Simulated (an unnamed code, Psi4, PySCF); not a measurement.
Species: lithium fluoride, LiF (charge 0, singlet). SMILES: [Li][F]
Structure (B3LYP-D3(BJ)/def2-TZVP (unnamed code) minimum search):
```
Li
F 1 1.5615
```
Charge 0, spin multiplicity 1.

wB97X-D/6-31G* beside other levels, property by property. Terms: UHF or UKS for open shells; atomisation electronic, to ground-state atoms; frozen cores in correlated levels; 6-31G* and kin with 6d, 5d where marked; non-relativistic; spin-orbit terms left out. CBS marks a two-point X^-3 extrapolation of the correlation energy; Hartree-Fock from the larger set. First-principles rows: single points at B3LYP-D3(BJ) geometries (unnamed code), with unscaled harmonic terms from B3LYP/6-31G* at its own minima, enthalpies of formation by atomisation with measured atoms.

Measured values: G2/97 table in ASE (Curtiss et al.); they hold spin-orbit and core effects, anharmonicity. Coupled cluster (unnamed code) is a level with limits of its own, used here on species with T1 under 0.025 (0.045 for open shells) and stable references: CCSD(T)/CBS(def2-TZVPPD,def2-QZVPPD).

```tsv
property	wB97X-D/6-31G* (Psi4)	B3LYP/6-31G* (unnamed code)	M06-2X/def2-TZVPD (PySCF)	wB97M-V/def2-TZVPD (unnamed code)	to compare with
F-Li bond dissociation enthalpy at 298 K, to Li atom + F atom (kcal/mol)	129.7	131.9	135.6	136.8	136.8 coupled cluster
atomisation energy (kcal/mol)	130.3	132.5	136.2	137.4	137.4 coupled cluster
enthalpy of formation at 298 K (kcal/mol)	-72.7	-74.9	-78.7	-79.9	-80.1 measured
```

As the rows show:
- F-Li bond dissociation enthalpy at 298 K, to Li atom + F atom: wB97X-D/6-31G* lies 7.1 kcal/mol below coupled cluster.
- atomisation energy: wB97X-D/6-31G* lies 7.1 kcal/mol below coupled cluster.
- enthalpy of formation at 298 K: wB97X-D/6-31G* lies 7.4 kcal/mol above the measured value.

The properties are those with a value to compare with, at most eight drawn at random. No case is left out for the size of its miss. Left out are saddle points of the reference geometry, anions that the best level run finds unbound, excited spin states, species near biochemistry, cases with under five habitual levels, runs that failed or whose electronic state is in doubt, and table entries that another table contradicts.
